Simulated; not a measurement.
Anti-La2O3-type Mg3Sb2 was calculated with PBEsol (plane waves, PAW).

Total energies, extrapolated to zero smearing (they compare only within this program, potentials and cutoff):

```json
[
 {"system": "anti-La2O3-type Mg3Sb2, relaxed", "energy (eV/atom)": "-3710.8477"},
 {"system": "hcp Mg", "energy (eV/atom)": "-1912.0521"},
 {"system": "rhombohedral A7 Sb", "energy (eV/atom)": "-6408.0860"}
]
```

Q: Work out the formation enthalpy per atom.

A: ΔH_f ≈ ΔE = -3710.8477 − [3 × (-1912.0521) + 2 × (-6408.0860)]/5 = -0.382 eV/atom (0 K, no vibrations). The reference value is -0.49 eV/atom (measured, 298 K, no zero-point or thermal correction, our sources range from -0.622 to -0.490; as tabulated in Zhang et al. (2018), doi:10.1038/s41524-018-0065-z), a difference of +0.108 eV/atom.

Spin–orbit coupling is left out; its size isn't shown.

The PAW data were made under PBE.
